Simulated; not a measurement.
## Ladder of methods for the bulk modulus of fcc Cu

Reference value: 144 GPa (measured, 0 K value with the zero-point phonon effect removed, sources range from 140 to 145; as tabulated in Mejia-Rodriguez and Trickey (2018), arXiv:1807.09216).

| level (code) | value (GPa) | cell (Å³/atom) |
|---|---|---|
| LDA | 189 | 10.89 |
| PBE | ___ | 11.95 |
| PBEsol | 168 | 11.31 |
| PBE-D4 | 164 | 11.40 |
| PBEsol-D3(BJ) | ___ | 10.81 |
| rVV10 | 139 | 12.13 |
| r²SCAN-D4 | 171 | 11.28 |
| PBE0 | 130 | 11.96 |

Problem. Some entries are withheld; supply them.

Solution. 
- PBE, value (GPa): 141
- PBEsol-D3(BJ), value (GPa): 193

Errors against the reference: LDA +31 %, PBE -2.1 %, PBEsol +16.7 %, PBE-D4 +13.9 %, PBEsol-D3(BJ) +34 %, rVV10 -3.5 %, r²SCAN-D4 +18.8 %, PBE0 -9.7 %.

Nearest, and too close to rank with a margin of 2.8 % (twice that across the reference) picked here for doubts on the reference and the settings: PBE (-2.1 %), rVV10 (-3.5 %). Farthest off: PBEsol-D3(BJ) (+34 %). Within 15 %: PBE, PBE-D4, rVV10, PBE0. The lowest first-principles rung that does so: DFT without exact exchange (PBE, PBE-D4, rVV10).

Each level is taken at its own relaxed cell. Cutoffs and k meshes differ between the levels. The program's density-functional and Hartree–Fock values are scalar-relativistic unless marked +SOC, with PAW data made under PBE.

Differences are worked out from the printed values.
